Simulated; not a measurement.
**B₂H (quartet): trial inputs and their diagnosis at scale of all distances = 1.747**

3 inputs are run for B₂H (quartet) as typed; the log has to tell whether the result can be used and what must change.

The runs use an electronic-structure code, Gaussian basis; the settings change from run to run.

### Step 1. The geometry

The geometry derives from a PBE0/def2-TZVP stationary point (not a proven minimum). All distances are scaled together.

3 atoms, charge 0, spin multiplicity 4.

Atoms are counted from 1 here; the program's logs count them from 0.

No contacts short enough for the rule that draws bonds.

### Step 2. Try 1

Contents of in.yaml:

```yaml
crystal:
  periodic: [false, false, false]
  atoms:
    - {symbol: B, position_ang: [0.000000, 0.000000, 0.199263]}
    - {symbol: B, position_ang: [0.000000, 0.000000, -2.456923]}
    - {symbol: H, position_ang: [0.000000, 0.000000, 2.257660]}
basis:
  gaussian: {orbitals: 6-31G}
magnetization: {spin_polarized: false, initial_magnetization: 3}
correlation: {active_space: {window: {electrons: 5, orbitals: 5}, states: [{multiplicity: 5, weights: [0]}]}}
scf: {lower_state_search: full}
```

On the command line:

```bash
> dft run in.yaml --threads 1 --pin off --events-out ev --progress --plain --max-ram 2393MiB
```

Log:

```text
Error: set 0 asks for 1 states and needs as many positive weights; it has [0.0]
```

It took 0.03 s on 1 thread of Arm Neoverse V2, shared host.

**Diagnosis.** The run was refused. The states' weights or spin are impossible. To mend it, give positive weights and a multiplicity that fits.

### Step 3. Try 2

Contents of in.yaml:

```yaml
crystal:
  periodic: [false, false, false]
  atoms:
    - {symbol: B, position_ang: [0.000000, 0.000000, 0.199263]}
    - {symbol: B, position_ang: [0.000000, 0.000000, -2.456923]}
    - {symbol: H, position_ang: [0.000000, 0.000000, 2.257660]}
basis:
  gaussian: {orbitals: 6-31G}
magnetization: {spin_polarized: false, initial_magnetization: 3}
correlation: {active_space: {ras: {orbitals: [2, 3, 13], electrons: 4, max_holes: 2, max_particles: 2}, fixed_orbitals: true}}
scf: {lower_state_search: off}
output: {forces: true}
```

The command is unchanged.

Log:

```text
Functional definition: HF
  name "HF"
  cite "Fock, Z. Phys. 61, 126 (1930) doi:10.1007/BF01340294"
  parent pbe
  exchange = exact_x
  correlation = 0
these checks for a lower state are left out or cut short: starts, cluster_reference, orbital_swaps, neighbouring_geometries, increment
284 factors; integrals over basis functions are off by at most 2.0e-4 eV
mean field evaluation 1: about -1346.0340 eV, gradient 4.7e0 eV
mean field evaluation 2: about -1346.0350 eV, gradient 4.7e0 eV
mean field evaluation 4: about -1346.4699 eV, gradient 1.0e0 eV
mean field evaluation 8: about -1346.5134 eV, gradient 1.4e-1 eV
mean field evaluation 16: about -1346.5136 eV, gradient 3.9e-4 eV
mean field -1347.93004065 eV, -49.5355153341 hartree, gradient 2.9e-6 eV, S^2 3.750000; 0 other end points of the search recorded, 0 dependent functions left out
reference -1347.93004065 eV, -49.5355153341 hartree; 7, 4 occupied and 13, 16 virtual orbitals, 284 factors
Error: 4 electrons in 18 orbitals form no window around the highest filled level of the reference
```

It took 0.09 s on 1 thread of Arm Neoverse V2, shared host.

**Diagnosis.** The run stopped with an error. The electron count of the restricted space is wrong. To mend it, count the correlated electrons again.

### Step 4. Try 3

Contents of in.yaml:

```yaml
crystal:
  periodic: [false, false, false]
  atoms:
    - {symbol: B, position_ang: [0.000000, 0.000000, 0.199263]}
    - {symbol: B, position_ang: [0.000000, 0.000000, -2.456923]}
    - {symbol: H, position_ang: [0.000000, 0.000000, 2.257660]}
basis:
  gaussian: {orbitals: 6-31G}
correlation: {active_space: {window: {electrons: 5, orbitals: 5}}}
magnetization: {spin_polarized: true, initial_magnetization: 3}
```

Launched as before.

Log:

```text
Error: invalid value for `correlation.active_space`: it starts from restricted Hartree–Fock orbitals; set hamiltonian.xc: hf without magnetization.spin_polarized
```

Run time: 0.03 s. Hardware: 1 thread of Arm Neoverse V2, shared host.

**Diagnosis.** The run was refused. An active space is asked on unrestricted orbitals. Cure: drop spin_polarized: true.

### Step 5. Summary

| try | level | ended | cause | time |
| --- | --- | --- | --- | --- |
| 1 | CASSCF(5,5)/6-31G | refused | the states' weights or spin are impossible | 0.03 s |
| 2 | CISD/6-31G | stopped by an error | the electron count of the restricted space is wrong | 0.09 s |
| 3 | CASSCF(5,5)/6-31G | refused | an active space is asked on unrestricted orbitals | 0.03 s |

2 refused, 1 stopped by an error.
